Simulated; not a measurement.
# SiNH₄ (doublet): correlated methods under varied settings at distance N1–H4 along a hydrogen transfer = 1.058 Å

Aim: run SiNH₄ (doublet) at one geometry under a spread of methods and options, and see what each costs and gives.

Program: an electronic-structure code, Gaussian basis. Level of theory: the settings change from run to run. These are calculated values, not measurements.

11 further runs of the same task are left out: 10 that didn't finish, 1 set aside as unsound or not needed.

## (1) The geometry

The geometry derives from fragments relaxed apart (PBE0/def2-TZVP) and kept rigid, so it is no stationary point. A hydrogen atom is moved between rigid fragments.

6 atoms, charge 0, spin multiplicity 2.

Atoms are counted from 1 here; the program's logs count them from 0.

Bond lengths: N1–H2 1.012 Å, N1–H3 1.012 Å, N1–H4 1.058 Å, H4–Si5 1.714 Å, Si5–H6 1.532 Å. Angles: H2–N1–H3 107.1°, H2–N1–H4 107.1°, H3–N1–H4 107.1°, N1–H4–Si5 180.0°, H4–Si5–H6 105.0°.

## (2) CISD/STO-3G

The input, in.yaml:

```yaml
crystal:
  periodic: [false, false, false]
  atoms:
    - {symbol: N, position_ang: [-1.767275, 0.019973, -0.019236]}
    - {symbol: H, position_ang: [-2.064555, 0.987807, -0.019236]}
    - {symbol: H, position_ang: [-2.064554, -0.382326, 0.861023]}
    - {symbol: H, position_ang: [-0.709275, 0.019973, -0.019236]}
    - {symbol: Si, position_ang: [1.004725, 0.019973, -0.019236]}
    - {symbol: H, position_ang: [1.401159, -1.459540, -0.019236]}
basis:
  gaussian: {orbitals: STO-3G}
magnetization: {spin_polarized: false, initial_magnetization: 1}
correlation: {active_space: {ras: {orbitals: [12, 1, 5], electrons: 25, max_holes: 2, max_particles: 2}, fixed_orbitals: true}}
output: {forces: true}
```

Command:

```
dft run in.yaml --threads 1 --pin off --events-out ev --progress --plain --max-ram 2393MiB
```

What it wrote:

```text
Functional definition: HF
  name "HF"
  cite "Fock, Z. Phys. 61, 126 (1930) doi:10.1007/BF01340294"
  parent pbe
  exchange = exact_x
  correlation = 0
210 factors; integrals over basis functions are off by at most 3.2e-5 eV
mean field evaluation 1: about -9290.9894 eV, gradient 1.6e1 eV
mean field evaluation 2: about -9291.0495 eV, gradient 1.6e1 eV
mean field evaluation 4: about -9292.0475 eV, gradient 9.2e-1 eV
mean field evaluation 8: about -9292.0564 eV, gradient 4.4e-2 eV
mean field evaluation 16: about -9292.2465 eV, gradient 3.1e-2 eV
mean field -9292.24665934 eV, -341.4837662196 hartree, gradient 7.4e-6 eV, S^2 0.750000; 4 other end points of the search recorded, 0 dependent functions left out
reference -9292.24665934 eV, -341.4837662196 hartree; 13, 12 occupied and 5, 6 virtual orbitals, 210 factors
state -9295.02939459 eV, -341.5860298539 hartree
the calculation of the forces begins
mean field evaluation 32: about -9292.2467 eV, gradient 7.4e-6 eV
Total energy: -9295.02939459 eV, -341.5860298539 hartree
Atom 0 at    -1.767275     0.019973    -0.019236 Å, force    -0.468254    -2.169615    -2.885579 eV/Å
Atom 1 at    -2.064555     0.987807    -0.019236 Å, force    -0.244234     2.187757     0.343249 eV/Å
Atom 2 at    -2.064554    -0.382326     0.861023 Å, force    -0.383797    -0.590368     2.148856 eV/Å
Atom 3 at    -0.709275     0.019973    -0.019236 Å, force    -1.279030     0.562835     0.399257 eV/Å
Atom 4 at     1.004725     0.019973    -0.019236 Å, force     2.730321    -0.738817     0.002729 eV/Å
Atom 5 at     1.401159    -1.459540    -0.019236 Å, force    -0.355005     0.748207    -0.008513 eV/Å
Dipole moment:     0.048642     0.216011     0.275969 e Å
```

Run time: 0.54 s. Hardware: 1 thread of Arm Neoverse V1, shared host.

From the report: 9,678 determinants.

## (3) CCSD(T) on ROHF/cc-pVDZ

in.yaml, as its differences from that of step 2:

```diff
@@ -10,5 +10,5 @@
 basis:
-  gaussian: {orbitals: STO-3G}
+  gaussian: {orbitals: cc-pVDZ}
 magnetization: {spin_polarized: false, initial_magnetization: 1}
-correlation: {active_space: {ras: {orbitals: [12, 1, 5], electrons: 25, max_holes: 2, max_particles: 2}, fixed_orbitals: true}}
-output: {forces: true}
+correlation: {method: ccsd_t, electrons: outside_noble_gas}
+accuracy: high
```

Same command.

What it wrote (excerpt; [...] marks lines left out):

```text
Functional definition: HF
  name "HF"
  cite "Fock, Z. Phys. 61, 126 (1930) doi:10.1007/BF01340294"
  parent pbe
[...]
1147 factors; integrals over basis functions are off by at most 3.6e-9 eV
[...]
mean field -9403.82667491 eV, -345.5842561602 hartree, gradient 6.2e-8 eV, S^2 0.750000; 7 other end points of the search recorded, 0 dependent functions left out
[...]
determinant -9403.82667491 eV, -345.5842561602 hartree, with singles and doubles -9412.14838102 eV, -345.8900732192 hartree
determinant -9403.29084687 eV, -345.5645648432 hartree, with singles and doubles -9411.70715043 eV, -345.8738582942 hartree
determinant -9400.37615554 eV, -345.4574519124 hartree, with singles and doubles -9408.84984309 eV, -345.7688541862 hartree
determinant -9403.82667491 eV, -345.5842561602 hartree, with singles and doubles -9412.14828451 eV, -345.8900696724 hartree
determinant -9403.29084687 eV, -345.5645648432 hartree, with singles and doubles -9411.70661510 eV, -345.8738386210 hartree
6 core orbitals not correlated: weight in the atoms' cores, before any rotation towards them, 1.000 or more for the frozen orbitals, at most 0.000 for the correlated occupied ones
reference -9403.82667491 eV, -345.5842561602 hartree; 7, 6 occupied and 39, 40 virtual orbitals, 1147 factors
second order -7.24142339 eV of doubles, -0.06585759 eV of singles
cycle   1  -8.32161462 eV  change   -5.0e-6 eV  update   5.0e-6
[...]
cycle  22  -8.32161368 eV  change  -4.3e-10 eV  update   1.2e-9
perturbative correction -0.20915838 eV, -0.0076864286 hartree
Total energy: -9412.35744697 eV, -345.8977562511 hartree
```

It took 17 s on 1 thread of Arm Neoverse V1, shared host.

From the report: correlation -8.5308 eV; T1 0.017; largest double amplitude 0.07.

## (4) MP2 on UHF/cc-pVDZ

in.yaml, as its differences from that of step 3:

```diff
@@ -11,4 +11,3 @@
   gaussian: {orbitals: cc-pVDZ}
-magnetization: {spin_polarized: false, initial_magnetization: 1}
-correlation: {method: ccsd_t, electrons: outside_noble_gas}
-accuracy: high
+magnetization: {spin_polarized: true, initial_magnetization: 1}
+correlation: {method: mp2, electrons: outside_noble_gas}
```

Same command.

What it wrote:

```text
Functional definition: HF
  name "HF"
  cite "Fock, Z. Phys. 61, 126 (1930) doi:10.1007/BF01340294"
  parent pbe
  exchange = exact_x
  correlation = 0
492 factors; integrals over basis functions are off by at most 1.3e-3 eV
mean field evaluation 1: about -9400.8118 eV, gradient 2.2e1 eV
mean field evaluation 2: about -9400.8127 eV, gradient 2.2e1 eV
mean field evaluation 4: about -9403.3848 eV, gradient 2.0e0 eV
mean field evaluation 8: about -9403.4483 eV, gradient 9.4e-2 eV
mean field evaluation 16: about -9403.5191 eV, gradient 1.3e0 eV
mean field evaluation 32: about -9403.2714 eV, gradient 3.9e0 eV
mean field -9403.94687369 eV, -345.5886733841 hartree, gradient 1.7e-6 eV, S^2 0.776227; 6 other end points of the search recorded, 0 dependent functions left out
6 core orbitals not correlated: weight in the atoms' cores, before any rotation towards them, 1.000 or more for the frozen orbitals, at most 0.000 for the correlated occupied ones
reference -9403.94687369 eV, -345.5886733841 hartree; 7, 6 occupied and 39, 40 virtual orbitals, 492 factors
second order -7.16712400 eV of doubles, -0.00000000 eV of singles
Total energy: -9411.11399769 eV, -345.8520603330 hartree
```

Wall time 1 s (1 thread of Arm Neoverse V1, shared host).

From the report: ⟨S²⟩ of the determinant 0.776 (pure doublet: 0.75).

## (5) CCSD(T) on UHF/cc-pVDZ

in.yaml, as its differences from that of step 4:

```diff
@@ -12,2 +12,4 @@
 magnetization: {spin_polarized: true, initial_magnetization: 1}
-correlation: {method: mp2, electrons: outside_noble_gas}
+correlation: {method: ccsd_t, electrons: outside_noble_gas}
+accuracy: high
+output: {forces: true}
```

Same command.

What it wrote (excerpt; [...] marks lines left out):

```text
Functional definition: HF
  name "HF"
  cite "Fock, Z. Phys. 61, 126 (1930) doi:10.1007/BF01340294"
  parent pbe
[...]
1147 factors; integrals over basis functions are off by at most 3.6e-9 eV
[...]
mean field -9403.94692747 eV, -345.5886753604 hartree, gradient 3.5e-8 eV, S^2 0.776228; 13 other end points of the search recorded, 0 dependent functions left out
determinant -9403.94692747 eV, -345.5886753604 hartree, with singles and doubles -9412.14895385 eV, -345.8900942702 hartree
determinant -9403.45470313 eV, -345.5705864496 hartree, with singles and doubles -9411.69244237 eV, -345.8733177829 hartree
determinant -9401.41880455 eV, -345.4957685566 hartree, with singles and doubles -9409.52356111 eV, -345.7936128668 hartree
determinant -9401.37716117 eV, -345.4942381908 hartree, with singles and doubles -9409.43535424 eV, -345.7903713238 hartree
[...]
second order -7.16715349 eV of doubles, -0.00000000 eV of singles
cycle   1  -8.20415720 eV  change   -5.4e-6 eV  update   4.5e-6
[...]
cycle  20  -8.20415615 eV  change  -1.7e-12 eV  update  8.3e-10
perturbative correction -0.20630997 eV, -0.0075817516 hartree
[...]
Total energy: -9412.35739360 eV, -345.8977542897 hartree
Atom 0 at    -1.767275     0.019973    -0.019236 Å, force     0.030761    -1.063257    -0.909438 eV/Å
Atom 1 at    -2.064555     0.987807    -0.019236 Å, force     0.264154     0.660383     0.130463 eV/Å
Atom 2 at    -2.064554    -0.382326     0.861023 Å, force     0.037424    -0.146310     0.625685 eV/Å
Atom 3 at    -0.709275     0.019973    -0.019236 Å, force    -2.364397     0.387113     0.098067 eV/Å
Atom 4 at     1.004725     0.019973    -0.019236 Å, force     2.294960     0.354877     0.052963 eV/Å
Atom 5 at     1.401159    -1.459540    -0.019236 Å, force    -0.262901    -0.192806     0.002261 eV/Å
Dipole moment:    -0.156801     0.138565     0.259371 e Å
```

Run time: 48 s. Hardware: 1 thread of Arm Neoverse V1, shared host; peak memory 0.34 GiB.

From the report: ⟨S²⟩ of the determinant 0.776 (pure doublet: 0.75); correlation -8.4105 eV; T1 0.019; largest double amplitude 0.07.

## (6) The runs in one table

Where basis and cores are those of an earlier UCCSDT(Q)/cc-pVDZ run (-9412.3991 eV), and the state is the same kind, the miss against it is given.

```
                  level         correlated  functions  energy (eV)  from UCCSDT(Q) (meV)    time
            CISD/STO-3G                all         18   -9295.0294                        0.54 s
CCSD(T) on ROHF/cc-pVDZ  outside noble gas         52   -9412.3574                  41.6    17 s
     MP2 on UHF/cc-pVDZ  outside noble gas         52   -9411.1140                1285.1     1 s
 CCSD(T) on UHF/cc-pVDZ  outside noble gas         52   -9412.3574                  41.7    48 s
```

## (7) Outcome

```
quantity                         value
    runs                             4
quickest           CISD/STO-3G, 0.54 s
 slowest  CCSD(T) on UHF/cc-pVDZ, 48 s
```

In words: Total energies in different bases, with other cores or another treatment of relativity can't be set against each other. CCSD(T) on UHF/cc-pVDZ took 88 times as long as CISD/STO-3G; the jobs differ in more than the method. Among the correlated runs with a miss given, it spans +42 to +1285 meV.
